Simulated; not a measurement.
Results of revPBE (PAW) for rock-salt CsF.

Run with plane-wave cutoff 520 eV, 10×10×10 k mesh, Fermi–Dirac smearing 0.01 eV, scalar-relativistic PAW data made under PBE.

Response to compression and expansion:

```json
[
 {"V (Å³/atom)": "29.154", "P (GPa)": "1.14", "direct gap at Γ (eV)": "5.741", "smallest gap on the k mesh (eV)": "5.489"},
 {"V (Å³/atom)": "29.774", "P (GPa)": "0.71", "direct gap at Γ (eV)": "5.643", "smallest gap on the k mesh (eV)": "5.416"},
 {"V (Å³/atom)": "30.394", "P (GPa)": "0.34", "direct gap at Γ (eV)": "5.549", "smallest gap on the k mesh (eV)": "5.345"},
 {"V (Å³/atom)": "31.015", "P (GPa)": "0.00", "direct gap at Γ (eV)": "5.459", "smallest gap on the k mesh (eV)": "5.276"},
 {"V (Å³/atom)": "31.635", "P (GPa)": "-0.30", "direct gap at Γ (eV)": "5.372", "smallest gap on the k mesh (eV)": "5.208"},
 {"V (Å³/atom)": "32.255", "P (GPa)": "-0.56", "direct gap at Γ (eV)": "5.289", "smallest gap on the k mesh (eV)": "5.143"},
 {"V (Å³/atom)": "32.876", "P (GPa)": "-0.80", "direct gap at Γ (eV)": "5.208", "smallest gap on the k mesh (eV)": "5.079"}
]
```

The fundamental gap (5.28 eV at the equilibrium volume, with added k points) lies elsewhere than Γ–Γ.

Measured, for comparison: band gap 9.9 eV (temperature not stated, no zero-point or thermal correction, our sources range from 9.90 to 10.00; as tabulated in Aguado et al. (1998), arXiv:cond-mat/9809176).

Note: the cell is over a tenth larger than the published one (another phase or state, or a fault of the published cell, is possible).

Spin–orbit coupling is not included.

The program is a quantum-chemistry and plane-wave code.
